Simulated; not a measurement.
# Al2H (doublet): inputs that go wrong at a displaced geometry (v2)

2 inputs are run for Al2H (doublet) as typed; the log has to tell whether the result can be used and what must change.

Computed with an electronic-structure code, Gaussian basis. Level: the settings change from run to run.

### Step 1. The system

The geometry is a PBE0/def2-TZVP stationary point (not a proven minimum) with its atoms shifted at random (size 0.100 Å).

3 atoms, charge 0, spin multiplicity 2.

Atoms are counted from 1 here; the program's logs count them from 0.

Bond lengths: Al1–Al2 2.670 Å, Al1–H3 1.625 Å. Angles: Al2–Al1–H3 173.3°.

### Step 2. Input 1

Input file in.yaml:

```yaml
crystal:
  periodic: [false, false, false]
  atoms:
    - {symbol: Al, position_ang: [0.084376, 0.005225, 0.347567]}
    - {symbol: Al, position_ang: [-0.080498, 0.013599, -2.317777]}
    - {symbol: H, position_ang: [-0.003878, -0.018825, 1.970210]}
basis:
  gaussian: {orbitals: 6-31G}
magnetization: {spin_polarized: false, initial_magnetization: 1}
correlation: {active_space: {ras: {orbitals: [13, 1, 14], electrons: 28, max_holes: 2, max_particles: 2}, fixed_orbitals: true}}
```

Started as:

```
$ dft run in.yaml --threads 1 --pin off --events-out ev --progress --plain --max-ram 2393MiB
```

Log:

```text
Functional definition: HF
  name "HF"
  cite "Fock, Z. Phys. 61, 126 (1930) doi:10.1007/BF01340294"
  parent pbe
  exchange = exact_x
  correlation = 0
308 factors; integrals over basis functions are off by at most 1.4e-4 eV
mean field evaluation 1: about -13177.8490 eV, gradient 6.4e0 eV
mean field evaluation 2: about -13177.8515 eV, gradient 6.4e0 eV
mean field evaluation 4: about -13178.2745 eV, gradient 8.1e-1 eV
mean field evaluation 8: about -13178.2975 eV, gradient 2.6e-2 eV
mean field evaluation 16: about -13178.2978 eV, gradient 5.6e-2 eV
mean field evaluation 32: about -13178.3010 eV, gradient 2.5e-3 eV
mean field evaluation 64: about -13178.3010 eV, gradient 1.5e-2 eV
mean field -13178.30101926 eV, -484.2936298846 hartree, gradient 7.6e-10 eV, S^2 0.750000; 8 other end points of the search recorded, 0 dependent functions left out
reference -13178.30101926 eV, -484.2936298846 hartree; 14, 13 occupied and 14, 15 virtual orbitals, 308 factors
Error: 28 electrons in 28 orbitals form no window around the highest filled level of the reference
```

Run time: 0.66 s. Hardware: 1 thread of Intel Xeon Platinum 8375C at 2.90GHz, shared host.

Diagnosis: The run stopped with an error. The electron count of the restricted space is wrong. Fix: count the correlated electrons again.

### Step 3. Input 2

Input file in.yaml:

```yaml
crystal:
  periodic: [false, false, false]
  atoms:
    - {symbol: Al, position_ang: [0.084376, 0.005225, 0.347567]}
    - {symbol: Al, position_ang: [-0.080498, 0.013599, -2.317777]}
    - {symbol: H, position_ang: [-0.003878, -0.018825, 1.970210]}
basis:
  gaussian: {orbitals: cc-pVDZ, fitting: {mean_field: def2-universal-jkfit}}
correlation: {active_space: {window: {electrons: 3, orbitals: 3}}}
scf: {omitted_lower_state_checks: [cluster_reference]}
magnetization: {spin_polarized: true, initial_magnetization: 1}
```

Same command.

Log:

```text
Error: invalid value for `correlation.active_space`: it starts from restricted Hartree–Fock orbitals; set hamiltonian.xc: hf without magnetization.spin_polarized
```

Wall time 0.03 s (1 thread of Intel Xeon Platinum 8375C at 2.90GHz, shared host).

What is wrong: The run was refused. An active space is asked on unrestricted orbitals. Fix: drop spin_polarized: true.

### Step 4. How the runs ended

| input | level | ended | cause | time |
| --- | --- | --- | --- | --- |
| 1 | CISD/6-31G | stopped by an error | the electron count of the restricted space is wrong | 0.66 s |
| 2 | CASSCF(3,3)/cc-pVDZ | refused | an active space is asked on unrestricted orbitals | 0.03 s |

1 stopped by an error, 1 refused.
